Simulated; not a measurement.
Consider the following.

Ag₂O in space group Pn-3m (No. 224; Ag on 4c, O on 2a), a = b = c = 4.7063 Å, α = β = γ = 90.00°.

This is the PBEsol-relaxed structure.

**Question.** All from the unnamed program at the PBEsol level (PAW), unless another level is named. Estimate the electronic character.

**Answer.** no gap, with almost no states at the Fermi level (zero-gap or semimetallic).

**Question.** What about the HSE06 gap on the PBEsol cell?

**Answer.** 1.20 eV (a hybrid on a coarse mesh can open a false gap in a semimetal).

**Question.** What about the formation energy from the elements (no fitted shifts)?

**Answer.** -0.023 eV/atom.

**Question.** And the gap with spin–orbit coupling?

**Answer.** none (metallic).

Symmetry was held in the PBEsol relaxation. At this level the phase is mechanically unstable. No spin polarisation was allowed. The measured gap is 1.20 eV (photoconductivity; temperature not stated; as given in Jiangang He, Cesare Franchini, Journal of Physics Condensed Matter (2017), arXiv:1706.08159), which this level misses. The references are the lowest solids computed at this level, not always the standard phases (solids in place of the gases). Scalar-relativistic: spin–orbit coupling is off unless named, which matters more the heavier the elements.

Potentials: the later of the program's two PAW sets.
